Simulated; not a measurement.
# CCSD/def2-TZVPP run of H2O2 (hydrogen peroxide)

Aim: the vertical ionisation energy of H2O2 (hydrogen peroxide) at CCSD/def2-TZVPP, from 2 runs. 

The calculation is run with an electronic-structure code.

38 further runs of the same task are left out: 38 set aside as unsound or not needed.

**Experimental background.**

Hydrogen peroxide is a twisted chain in which a single O–O bond joins two hydroxyl groups turned out of a common plane. In the gas the O–O bond is 1.4518 ± 0.0006 Å long and the O–H bond 0.962 ± 0.001 Å, with an H–O–O angle of 100.0 ± 0.1° and a dihedral angle of 113.7 ± 0.2° [2]. These are equilibrium parameters, fitted to the rotational constants of HOOH, HOOD and DOOD after coupled-cluster corrections for vibration [2]. They can be compared directly with a computed minimum, though they are not wholly independent of theory.

The measured rotational constants describe the vibrating molecule. For the ground state of HOOH, A, B and C are 301730.35, 26168.41 and 25158.11 MHz, and for DOOD 165084.51, 23328.73 and 22018.50 MHz, all quoted from earlier work [2]. Vibrational averaging places them below the constants of the static equilibrium structure, so a calculation at the minimum should give larger ones.

The two hydroxyl groups can also tunnel through the trans barrier between mirror-image forms, which splits the ground state. In HOOD, studied by submillimetre and far-infrared spectroscopy in a flowing gas of mixed isotopologues at room temperature, the splitting is 173461.54 ± 0.02 MHz [2], or roughly 6 cm⁻¹. The fit includes interaction between the two sublevels and gives each its own constants: A, B and C are 212836.71, 24848.38 and 23397.99 MHz in the lower, and 212665.34, 24812.97 and 23447.92 MHz in the upper, with fit uncertainties below 0.1 MHz [2]. A static calculation has no such splitting; it appears only when the torsional motion is solved on the potential. It also depends strongly on isotope, and in HOOH is roughly twice as large.

The infrared bands belong to H₂O₂ in ices and are doubtful as frequencies of the free molecule. After electron-irradiated water ice had been warmed to 170 K and most of the water had sublimed, the residue showed the asymmetric bend at 1389 cm⁻¹, the symmetric bend at 1454 cm⁻¹ and their combination at 2848 cm⁻¹ [3]. In the crystalline water ice at 12 K the combination band lay at 2851 ± 2 cm⁻¹ and was about 45 cm⁻¹ wide [3]. Hydrogen bonding stiffens the bends, the asymmetric one most, and so puts them well above their gas-phase positions. H₂¹⁸O₂, formed at 10 K in an ice grown from acetylene, ¹⁸O₂ and hydrogen atoms, absorbed at 832 and 1384 cm⁻¹ in reflection–absorption spectra [1]; the lower band is probably the O–O stretch.

Sources

[1] "Formation of complex molecules in translucent clouds: Acetaldehyde, vinyl alcohol, ketene, and ethanol via nonenergetic processing of C2H2 ice" (2020, arXiv:2002.06971)
[2] "Accidental Interaction in the Torsional Spectrum of Singly Deuterated Hydrogen Peroxide HOOD" (2021, arXiv:2105.09186)
[3] "Formation of Hydrogen, Oxygen, and Hydrogen Peroxide in Electron Irradiated Crystalline Water Ice" (2005, arXiv:astro-ph/0511548)

This is context; the session makes no direct comparison.

**1. Starting point**

H2O2: 4 atoms, total charge 0, spin state singlet. SMILES: `OO`. Geometry: relaxed at PBE0-D4/def2-TZVP.

Bond lengths: O1–O2 1.426 Å, O1–H3 0.965 Å, O2–H4 0.965 Å. Angles: O1–O2–H4 101.1°, O2–O1–H3 101.1°.

**2. The energy at CCSD/def2-TZVPP**

Input file molecule.yaml:

```yaml
crystal:
  periodic: [false, false, false]
  atoms:
    - {symbol: O, position_ang: [-0.486800, -0.581100, 0.030600]}
    - {symbol: O, position_ang: [0.048300, 0.728400, 0.206900]}
    - {symbol: H, position_ang: [0.186400, -1.117000, 0.467400]}
    - {symbol: H, position_ang: [0.252100, 0.969800, -0.704900]}
basis:
  gaussian: {orbitals: def2-TZVPP}
correlation: {method: ccsd, frozen_orbitals: {H: 0, O: 1}}
accuracy: high
scf: {omitted_lower_state_checks: [cluster_reference, increment]}
```

On the command line:

```console
$ dft run molecule.yaml --threads 1 --pin off --max-ram 3480MiB --events-out events.jsonl --progress --plain --runs-dir runs
```

What it wrote, shortened:

```text
Warning: RAYON_NUM_THREADS=1 ignored (pool sized by the plan → 1); use --threads N
Functional definition: HF
  name "HF"
[...]
1537 factors; integrals over basis functions are off by at most 3.6e-9 eV
[...]
mean field -4104.72198051 eV, -150.8457505031 hartree, gradient 3.9e-8 eV, S^2 0.000000; 0 other end points of the search recorded, 0 dependent functions left out
2 core orbitals not correlated: weight in the atoms' cores, before any rotation towards them, 1.000 or more for the frozen orbitals, at most 0.000 for the correlated occupied ones
reference -4104.72198051 eV, -150.8457505031 hartree; 7, 7 occupied and 81, 81 virtual orbitals, 1537 factors
second order -13.41360087 eV of doubles, -0.00000000 eV of singles
cycle   1  -13.25113677 eV  change    1.6e-1 eV  update   6.7e-2
[...]
cycle  23  -13.63678269 eV  change  -3.8e-10 eV  update  4.1e-10
Total energy: -4118.35876319 eV, -151.3468930235 hartree
Checks for a lower state left out: cluster_reference, increment
```

Run time: 8.7 s. Hardware: 1 thread of Arm Neoverse V2, shared host; peak memory 0.56 GiB.

**3. The doublet cation at the same level**

Input file job.yaml:

```yaml
crystal:
  periodic: [false, false, false]
  atoms:
    - {symbol: O, position_ang: [-0.486800, -0.581100, 0.030600]}
    - {symbol: O, position_ang: [0.048300, 0.728400, 0.206900]}
    - {symbol: H, position_ang: [0.186400, -1.117000, 0.467400]}
    - {symbol: H, position_ang: [0.252100, 0.969800, -0.704900]}
basis:
  gaussian:
    orbitals: def2-TZVPP
scf:
  omitted_lower_state_checks: [cluster_reference, increment]
total_charge: 1
correlation:
  method: ccsd
  frozen_orbitals: {H: 0, O: 1}
accuracy: high
magnetization:
  spin_polarized: true
  initial_magnetization: 1
```

On the command line:

```console
$ dft run job.yaml --threads 1 --pin off --max-ram 3480MiB --events-out events.jsonl --progress --plain --runs-dir runs
```

What it wrote, shortened:

```text
Warning: RAYON_NUM_THREADS=1 ignored (pool sized by the plan → 1); use --threads N
[... 2 set-up lines as earlier in the session ...]
[...]
1537 factors; integrals over basis functions are off by at most 3.6e-9 eV
[...]
mean field -4094.14082895 eV, -150.4569003555 hartree, gradient 2.9e-8 eV, S^2 0.784326; 1 other end points of the search recorded, 0 dependent functions left out
2 core orbitals not correlated: weight in the atoms' cores, before any rotation towards them, 1.000 or more for the frozen orbitals, at most 0.000 for the correlated occupied ones
reference -4094.14082895 eV, -150.4569003555 hartree; 7, 6 occupied and 81, 82 virtual orbitals, 1537 factors
second order -11.70419220 eV of doubles, -0.00000000 eV of singles
cycle   1  -11.85774709 eV  change   -1.5e-1 eV  update   9.5e-2
[...]
cycle  40  -12.67406200 eV  change   4.0e-10 eV  update  1.5e-10
Total energy: -4106.81489094 eV, -150.9226635431 hartree
Checks for a lower state left out: cluster_reference, increment
```

Wall time 39 s (1 thread of Arm Neoverse V2, shared host); peak memory 1 GiB.

**4. What came out**

At CCSD/def2-TZVPP, 2 core orbitals frozen:

| quantity | value |
| --- | --- |
| singlet H2O2: total energy | -151.34689 Eh |
| singlet H2O2: correlation energy (2 core orbitals frozen) | -501.1 mEh |
| singlet H2O2: T1 diagnostic | 0.011 |
| doublet cation: total energy | -150.92266 Eh |
| doublet cation: correlation energy (2 core orbitals frozen) | -465.8 mEh |
| doublet cation: ⟨S²⟩ of the reference determinant | 0.784 |
| doublet cation: T1 diagnostic | 0.107 |
| vertical ionisation energy (to the doublet cation) | 11.544 eV |

Removing an electron at fixed nuclei costs 11.54 eV (1114 kJ/mol). The T1 diagnostic (doublet cation) of 0.107 is above the customary mark for such species, so a single reference may not serve.
